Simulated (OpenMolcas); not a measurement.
**C2H3F (SMILES C=CF): X3LYP/ANO-S-VDZ**

What is the vertical electron affinity of C2H3F at X3LYP/ANO-S-VDZ? 

The calculation is run with OpenMolcas 26.06.

**Measured values to compare with.**

NIST CCCBDB quotes, for the gas: dipole moment 1.43 D.

The runs below are set against these values where they give the same quantity.

**1. The structure to begin with**

The species is C2H3F (6 atoms), meant as a singlet with charge 0. SMILES: `C=CF`. The shape is that of a PBE0-D4/def2-TZVP optimisation.

Bond lengths: C1–C2 1.316 Å, C2–F3 1.336 Å, C1–H4 1.082 Å, C1–H5 1.081 Å, C2–H6 1.084 Å. Angles: C1–C2–F3 122.3°, C1–C2–H6 125.7°, F3–C2–H6 112.0°, C2–C1–H4 121.6°, C2–C1–H5 119.2°, H4–C1–H5 119.2°.

**2. The energy at X3LYP/ANO-S-VDZ**

input.xyz reads:

```xyz
6

C     -0.536200     0.076400    -0.442800
C      0.490000    -0.016300     0.376600
F      0.966200    -1.192400     0.795500
H     -1.043900    -0.803300    -0.816600
H     -0.880200     1.054100    -0.749700
H      1.046100     0.817400     0.790700
```

job.inp reads:

```
>>> EXPORT MOLCAS_PRINT=2
&GATEWAY
Coord
input.xyz
Basis
ANO-S-VDZ
Group
NoSym
&SEWARD
&SCF
KSDFT
HYB_GGA_XC_X3LYP
PrOrbitals
0
```

Started as:

```bash
$ export MOLCAS_MEM=1860
$ pymolcas job.inp > job.log
```

Standard output (excerpt; [...] marks lines left out):

```text
--- Start Module: gateway ---
[...]
--- Stop Module: gateway /rc=_RC_ALL_IS_WELL_ ---
--- Start Module: seward ---
[...]
      Basis functions           33
--- Stop Module: seward /rc=_RC_ALL_IS_WELL_ ---
--- Start Module: scf ---
[...]
       Convergence after  13 Iterations
[...]
::    Total KS-DFT energy                            -177.7478835407
[...]
      Total spin, S                                     0.0000000000
[...]
      Total electronic charge=   24.000000
      Total            charge=   -0.000000
[...]
      Dipole Moment (debye):
      Origin of the operator (angstrom)=    0.3676   -0.4532    0.2941
                   X= -6.8777E-01               Y=  1.7274E+00               Z= -6.0565E-01           Total=  1.9554E+00
      Quadrupole Moment (debye*angstrom):
[...]
--- Stop Module: scf /rc=_RC_ALL_IS_WELL_ ---
[...]
```

It took 4.2 s on 1 thread of Arm Neoverse V1, shared host; peak memory 0.37 GiB.

**3. The doublet anion, same level**

input.xyz is that of step 2.

job.input reads:

```
* C2H3F Kohn-Sham DFT
>>> EXPORT MOLCAS_PRINT=2

&GATEWAY
  COORD=input.xyz
  BASIS=ANO-S-VDZ
  GROUP=NoSym

&SEWARD

&SCF
  UHF
  CHARGE=-1
  SPIN=2
  KSDFT=HYB_GGA_XC_X3LYP
  PRORBITALS=0
```

Started as:

```bash
$ export MOLCAS_MEM=1860
$ pymolcas job.input > job.log
```

Standard output (excerpt; [...] marks lines left out):

```text
--- Start Module: gateway ---
[...]
--- Stop Module: gateway /rc=_RC_ALL_IS_WELL_ ---
--- Start Module: seward ---
[...]
      Basis functions           33
--- Stop Module: seward /rc=_RC_ALL_IS_WELL_ ---
--- Start Module: scf ---
[...]
       Convergence after  16 Iterations
[...]
::    Total KS-DFT energy                            -177.6649270194
[...]
      Total spin, S                                     0.5017180487
[...]
      Total electronic charge=   25.000000
      Total            charge=   -1.000000
[...]
      Dipole Moment (debye):
      Origin of the operator (angstrom)=    0.3676   -0.4532    0.2941
                   X=  1.5358E+00               Y= -5.8919E-01               Z=  1.2423E+00           Total=  2.0614E+00
      Center of Charge (angstrom)
[...]
--- Stop Module: scf /rc=_RC_ALL_IS_WELL_ ---
[...]
```

Wall time 6 s (1 thread of Arm Neoverse V1, shared host); peak memory 0.37 GiB.

**4. Summary of results**

At X3LYP/ANO-S-VDZ:

```
                                         quantity          value
                      singlet C2H3F: total energy  -177.74788 Eh
                     singlet C2H3F: dipole moment         1.96 D
                       singlet C2H3F: HOMO energy       -7.87 eV
                       singlet C2H3F: LUMO energy       -0.23 eV
                     singlet C2H3F: HOMO–LUMO gap        7.64 eV
                      doublet anion: total energy  -177.66493 Eh
doublet anion: HOMO energy (highest over α and β)        4.71 eV
 doublet anion: LUMO energy (lowest over α and β)        6.35 eV
                              doublet anion: ⟨S²⟩          0.753
vertical electron affinity (to the doublet anion)      -2.257 eV
```

**Reading.** The anion lies 2.26 eV (52 kcal/mol) above the neutral: the electron isn't bound at this level, and such a value depends on the basis. Without diffuse functions anions come out too high. Mulliken charges (singlet C2H3F) run from -0.42 on C1 to +0.25 on H5. At X3LYP/ANO-S-VDZ: Experiment gives 1.43 D for the dipole moment (NIST CCCBDB), so the computed value is 0.53 D (37 %) too high. Mulliken charges (doublet anion) run from -0.85 on C1 to +0.16 on H5; they depend strongly on the basis. The HOMO (doublet anion) lies at positive energy, 4.71 eV; only total energies tell whether the electron is bound.
